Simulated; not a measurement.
System: fcc Cu. Method: PBEsol (PAW).

Settings: plane-wave cutoff 520 eV, 30×30×30 k mesh, Fermi–Dirac smearing of a width set by the program, no spin polarisation, scalar-relativistic PAW data made under PBE.

Computed at the level's own relaxed cell.

Elastic tensor (GPa, Voigt notation, ions relaxed):

```
  211.1   146.9   146.9     0.0     0.0     0.0
  146.9   211.1   146.9     0.0     0.0     0.0
  146.9   146.9   211.1     0.0     0.0     0.0
    0.0     0.0     0.0    95.9     0.0     0.0
    0.0     0.0     0.0     0.0    95.9     0.0
    0.0     0.0     0.0     0.0     0.0    95.9
```

Problem. Work out the Voigt, Reuss and Hill averages of the bulk and shear moduli, Young's modulus and Poisson's ratio from the printed constants.

Solution. K_V = [C11 + C22 + C33 + 2(C12 + C13 + C23)]/9 = [633.3 + 2 × 440.7]/9 = 168.3 GPa. G_V = [633.3 − 440.7 + 3 × 287.7]/15 = 70.4 GPa. From the compliances S = C⁻¹, K_R = 168.3 and G_R = 53.4 GPa. Hill means: K = 168.3, G = 61.9 GPa. E = 9KG/(3K + G) = 165 GPa, ν = (3K − 2G)/(6K + 2G) = 0.34, K/G = 2.72.

Measured, for comparison: elastic constant C11 176 GPa, elastic constant C12 125 GPa, elastic constant C44 81.8 GPa (0 K, extrapolated to 0 K; zero-point effects included; as tabulated in Malica and Corso (2021), arXiv:2109.00459). Computed (rounded) less measured: elastic constant C11 +20 %, elastic constant C12 +18 %, elastic constant C44 +17 %.

The computed numbers hold no vibrational or temperature effects.

The program is a first-principles code.
